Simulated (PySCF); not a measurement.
**Computed and published core binding energies of `CN=O`**

Species: CH₃NO.
Bonds: C1–N2, N2–O3 (double). Hydrogens: H4, H5, H6 on C1.

The calculation used PySCF, delta-SCF UKS SCAN, pcX-3 on the ionised atom, pcseg-2 elsewhere, spin-free X2C. Binding energies are ΔSCF values: E(core-ionised, relaxed orbitals) − E(ground state) at a fixed geometry, referred to the vacuum level.

```json
{"atom": "C1", "environment": "N-methyl carbon", "level": "C 1s", "this calculation (eV)": "291.93", "reference (eV)": "292.02", "difference (eV)": "-0.09", "source": "[1]"}
{"atom": "C1", "environment": "N-methyl carbon", "level": "C 1s", "this calculation (eV)": "291.93", "reference (eV)": "293.12", "difference (eV)": "-1.19", "source": "[2]"}
{"atom": "N2", "environment": "nitroso nitrogen", "level": "N 1s", "this calculation (eV)": "408.86", "reference (eV)": "409.12", "difference (eV)": "-0.26", "source": "[1]"}
{"atom": "N2", "environment": "nitroso nitrogen", "level": "N 1s", "this calculation (eV)": "408.86", "reference (eV)": "410.65", "difference (eV)": "-1.79", "source": "[2]"}
{"atom": "O3", "environment": "nitroso oxygen", "level": "O 1s", "this calculation (eV)": "539.98", "reference (eV)": "540.42", "difference (eV)": "-0.44", "source": "[1]"}
{"atom": "O3", "environment": "nitroso oxygen", "level": "O 1s", "this calculation (eV)": "539.98", "reference (eV)": "542.33", "difference (eV)": "-2.35", "source": "[2]"}
```

[1] computed, CVS-FCI/ACVTZ, gas; Reference energies for non-relativistic core ionization potentials, arXiv:2604.05920 Note: vertical, non-relativistic; basis ACVTZ (aug-cc-pCVXZ family as the paper defines it).
[2] computed, CVS-FCI/ACVDZ, gas; Reference energies for non-relativistic core ionization potentials, arXiv:2604.05920 Note: vertical, non-relativistic; basis ACVDZ (aug-cc-pCVXZ family as the paper defines it).

Spin contamination (⟨S²⟩ against 0.75 for a pure doublet) is marked for N 1s of N2 (atom 2) (0.90), which makes this value less certain. Isolated species at its PBE0-D3(BJ)/def2-TZVP geometry, gas phase.

Run time: the PySCF run behind this (6 atoms in its input) took 13 s of wall time on one thread of AMD EPYC 7R43, with a peak memory of 0.54 GiB. The host was shared with other jobs.
